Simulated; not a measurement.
# H₂Cl (doublet): the correlation ladder at distance Cl1–H2 along a hydrogen transfer = 1.279 Å, cc-pVDZ, part 2 of 2

Gaussian basis; cc-pVDZ, core rule «outside noble gas», up to 5 orbitals frozen. The steps go on from the part before.

## Step 14: CASSCF and MRCISD+Q, 9 electrons in 6 orbitals

File in.yaml:

```yaml
crystal:
  periodic: [false, false, false]
  atoms:
    - {symbol: Cl, position_ang: [0.000000, 0.000000, -1.197600]}
    - {symbol: H, position_ang: [0.000000, 0.000000, 0.081200]}
    - {symbol: H, position_ang: [0.000000, 0.000000, 1.116400]}
basis:
  gaussian: {orbitals: cc-pVDZ}
magnetization: {spin_polarized: false, initial_magnetization: 1}
correlation: {method: fic_mrcisd_q, electrons: outside_noble_gas, active_space: {window: {electrons: 9, orbitals: 6}, shells: [{species: Cl, l: s, shell: 3}, {species: Cl, l: p, shell: 3}, {species: H, l: s, shell: 1}]}}
```

Run with:

```console
> dft run in.yaml --threads 1 --pin off --events-out ev --progress --plain --max-ram 3968MiB --backend cpu
```

Log, shortened:

```text
Functional definition: HF
  name "HF"
  cite "Fock, Z. Phys. 61, 126 (1930) doi:10.1007/BF01340294"
  parent pbe
[...]
480 factors; integrals over basis functions are off by at most 1.7e-7 eV
[...]
mean field -12532.44781915 eV, -460.5589625555 hartree, gradient 2.1e-6 eV, S^2 0.750000; 0 other end points of the search recorded, 0 dependent functions left out
reference -12532.44781915 eV, -460.5589625555 hartree; 10, 9 occupied and 18, 19 virtual orbitals, 480 factors
state -12532.99612129 eV, -460.5791122876 hartree
contracted CI cycle   1: correlation 0.00000000 eV, 0.0000000000 hartree, residual 1.76e1 eV
contracted CI cycle   2: correlation -3.96557359 eV, -0.1457321415 hartree, residual 2.88e0 eV
contracted CI cycle   3: correlation -4.07841767 eV, -0.1498790848 hartree, residual 5.80e-1 eV
contracted CI cycle   4: correlation -4.08343002 eV, -0.1500632854 hartree, residual 1.17e-1 eV
contracted CI cycle   5: correlation -4.08361587 eV, -0.1500701151 hartree, residual 2.22e-2 eV
contracted CI cycle   6: correlation -4.08362248 eV, -0.1500703583 hartree, residual 4.27e-3 eV
contracted CI cycle   7: correlation -4.08362274 eV, -0.1500703677 hartree, residual 8.40e-4 eV
state -12532.99612129 eV, -460.5791122876 hartree; corrected -12537.31280106 eV, -460.7377473432 hartree
Total energy: -12537.31280106 eV, -460.7377473432 hartree
Checks for a lower state left out: starts, orbital_swaps
```

It took 0.58 s on 1 thread of AMD EPYC 7R13, shared host.

From the report: 32 determinants; active occupations 2.00, 2.00, 2.00, 1.98, 1.00, 0.02.

## Step 15: CASSCF and NEVPT2, 9 electrons in 6 orbitals

File in.yaml:

```yaml
crystal:
  periodic: [false, false, false]
  atoms:
    - {symbol: Cl, position_ang: [0.000000, 0.000000, -1.197600]}
    - {symbol: H, position_ang: [0.000000, 0.000000, 0.081200]}
    - {symbol: H, position_ang: [0.000000, 0.000000, 1.116400]}
basis:
  gaussian: {orbitals: cc-pVDZ}
magnetization: {spin_polarized: false, initial_magnetization: 1}
correlation: {method: sc_nevpt2, electrons: outside_noble_gas, active_space: {window: {electrons: 9, orbitals: 6}, shells: [{species: Cl, l: s, shell: 3}, {species: Cl, l: p, shell: 3}, {species: H, l: s, shell: 1}]}}
```

Launched as before.

Log:

```text
Functional definition: HF
  name "HF"
  cite "Fock, Z. Phys. 61, 126 (1930) doi:10.1007/BF01340294"
  parent pbe
  exchange = exact_x
  correlation = 0
480 factors; integrals over basis functions are off by at most 1.7e-7 eV
mean field evaluation 1: about -12531.7324 eV, gradient 1.0e1 eV
mean field evaluation 2: about -12531.7402 eV, gradient 1.0e1 eV
mean field evaluation 4: about -12532.4054 eV, gradient 1.7e0 eV
mean field evaluation 8: about -12532.4477 eV, gradient 1.2e-1 eV
mean field -12532.44781915 eV, -460.5589625555 hartree, gradient 2.1e-6 eV, S^2 0.750000; 0 other end points of the search recorded, 0 dependent functions left out
reference -12532.44781915 eV, -460.5589625555 hartree; 10, 9 occupied and 18, 19 virtual orbitals, 480 factors
state -12532.99612129 eV, -460.5791122876 hartree
state -12532.99612129 eV, -460.5791122876 hartree; corrected -12536.40626280 eV, -460.7044326765 hartree
Total energy: -12536.40626280 eV, -460.7044326765 hartree
Checks for a lower state left out: starts, orbital_swaps
```

Run time: 0.28 s. Hardware: 1 thread of AMD EPYC 7R13, shared host.

From the report: 32 determinants; active occupations 2.00, 2.00, 2.00, 1.98, 1.00, 0.02.

## Step 16: Full CI

File in.yaml:

```yaml
crystal:
  periodic: [false, false, false]
  atoms:
    - {symbol: Cl, position_ang: [0.000000, 0.000000, -1.197600]}
    - {symbol: H, position_ang: [0.000000, 0.000000, 0.081200]}
    - {symbol: H, position_ang: [0.000000, 0.000000, 1.116400]}
basis:
  gaussian: {orbitals: cc-pVDZ}
magnetization: {spin_polarized: false, initial_magnetization: 1}
correlation: {method: fci, electrons: outside_noble_gas}
```

Run with:

```console
> dft run in.yaml --threads 2 --pin off --events-out ev --progress --plain --max-ram 23808MiB --backend cuda --devices 0, --max-vram 18GiB
```

Log:

```text
Functional definition: HF
  name "HF"
  cite "Fock, Z. Phys. 61, 126 (1930) doi:10.1007/BF01340294"
  parent pbe
  exchange = exact_x
  correlation = 0
480 factors; integrals over basis functions are off by at most 1.7e-7 eV
mean field evaluation 1: about -12531.7324 eV, gradient 1.0e1 eV
mean field evaluation 2: about -12531.7402 eV, gradient 1.0e1 eV
mean field evaluation 4: about -12532.4052 eV, gradient 1.7e0 eV
mean field evaluation 8: about -12532.4477 eV, gradient 1.2e-1 eV
mean field -12532.44781915 eV, -460.5589625555 hartree, gradient 2.1e-6 eV, S^2 0.750000; 0 other end points of the search recorded, 0 dependent functions left out
mean field evaluation 16: about -12531.7358 eV, gradient 8.7e0 eV
5 core orbitals not correlated: weight in the atoms' cores, before any rotation towards them, 1.000 or more for the frozen orbitals, at most 0.000 for the correlated occupied ones
reference -12532.44781915 eV, -460.5589625555 hartree; 5, 4 occupied and 18, 19 virtual orbitals, 480 factors
state -12537.31955875 eV, -460.7379956838 hartree
Total energy: -12537.31955875 eV, -460.7379956838 hartree
```

It took 4.1 min on 1 × H100 (card shared with other runs) with 2 threads of AMD EPYC 7R13, shared host; peak host memory 8.5 GiB.

From the report: 74,488,220 determinants, symmetry A1.

## Step 17: How many determinants matter

Natural occupations of the FCI state about the gap (report; correlated orbitals 1 to 10): 1.982, 1.963, 1.963, 1.953, 0.999, 0.032, 0.015, 0.015, 0.014, 0.014. The count of effectively unpaired electrons, Σ n²(2 − n)², is 1.03; a single determinant of this spin has 1.

## Step 18: Misses and costs

The yardstick is full CI for this spin, exact in this basis with these frozen cores. Rows without a time come out of other runs: HF, MP2 and CCSD of CCSD(T), CCSDT of CCSDT(Q), CASSCF and MRCISD of the multireference runs.

Differences are taken before rounding.

| method | energy from the lowest RHF (meV) | from FCI (meV) | time |
| --- | --- | --- | --- |
| RHF | 0.0 | +4871.7 |  |
| UHF | -112.7 | +4759.0 |  |
| RMP2 | -4274.7 | +597.1 |  |
| UMP2 | -4277.7 | +594.1 |  |
| CISD | -4569.7 | +302.0 | 0.52 s |
| RCCSD | -4776.7 | +95.0 |  |
| UCCSD | -4779.8 | +92.0 |  |
| RCCSD(T) | -4854.8 | +17.0 | 0.49 s |
| UCCSD(T) | -4855.2 | +16.5 | 0.48 s |
| BCCD(T) | -4855.2 | +16.5 | 0.6 s |
| RCCSDT | -4863.6 | +8.2 |  |
| UCCSDT | -4863.8 | +7.9 |  |
| CISDTQ | -4864.1 | +7.6 | 5.5 s (GPU) |
| RCCSDT(Q) | -4871.1 | +0.7 | 3.9 s |
| UCCSDT(Q) | -4871.1 | +0.6 | 3.4 s |
| RCCSDTQ | -4871.4 | +0.3 | 9.5 s (GPU) |
| UCCSDTQ | -4871.5 | +0.2 | 9 s (GPU) |
| CASSCF pair | -494.4 | +4377.4 |  |
| NEVPT2 pair | -4315.2 | +556.6 | 0.43 s |
| CASSCF valence | -548.3 | +4323.4 |  |
| NEVPT2 valence | -3958.5 | +913.3 | 0.28 s |
| MRCISD valence | -4631.9 | +239.8 |  |
| MRCISD+Q valence | -4865.0 | +6.8 | 0.58 s |
| FCI | -4871.7 | 0 | 4.1 min (GPU) |

Some runs used a GPU and others CPU threads alone; cost is compared among the CPU runs only.

Among the levels timed on like hardware, those that no quicker one beats, quickest first: NEVPT2 valence (0.28 s, +913.3 meV); NEVPT2 pair (0.43 s, +556.6 meV); UCCSD(T) (0.48 s, +16.5 meV); MRCISD+Q valence (0.58 s, +6.8 meV); UCCSDT(Q) (3.4 s, +0.6 meV). Runs this short are mostly start-up, so their order is noise.

Not comparable, so not listed: CASSCF and MRCISD+Q, 3 electrons in 3 orbitals (they don't share determinant, frozen orbitals or solution with the rows shown, or repeat one).

## Step 19: Outcome

The summary covers parts 1 to 2.

```
                         quantity                                                                                                          value
         FCI below the RHF energy                                                                                                     -4.8717 eV
                    RMP2 from FCI                                                                                                     +597.1 meV
                    UMP2 from FCI                                                                                                     +594.1 meV
                   RCCSD from FCI                                                                                                      +95.0 meV
                RCCSD(T) from FCI                                                                                                      +17.0 meV
                UCCSD(T) from FCI                                                                                                      +16.5 meV
               RCCSDT(Q) from FCI                                                                                                       +0.7 meV
               UCCSDT(Q) from FCI                                                                                                       +0.6 meV
             NEVPT2 pair from FCI                                                                                                     +556.6 meV
          NEVPT2 valence from FCI                                                                                                     +913.3 meV
        MRCISD+Q valence from FCI                                                                                                       +6.8 meV
levels within 1 kcal/mol (43 meV)  RCCSD(T), UCCSD(T), BCCD(T), RCCSDT, UCCSDT, CISDTQ, RCCSDT(Q), UCCSDT(Q), RCCSDTQ, UCCSDTQ, MRCISD+Q valence
                    T1 diagnostic                                                                                                          0.021
   effectively unpaired electrons                                                                                                           1.03
```

RCCSD(T) misses by +17.0 meV, 0.3 % of the correlation energy. One determinant dominates. Of the multireference levels listed MRCISD+Q valence comes nearest in total energy (+6.8 meV), which doesn't show that its space is the better one. These misses are within one basis, not against nature; the frozen cores of restricted and unrestricted runs differ, which can shift their rows.
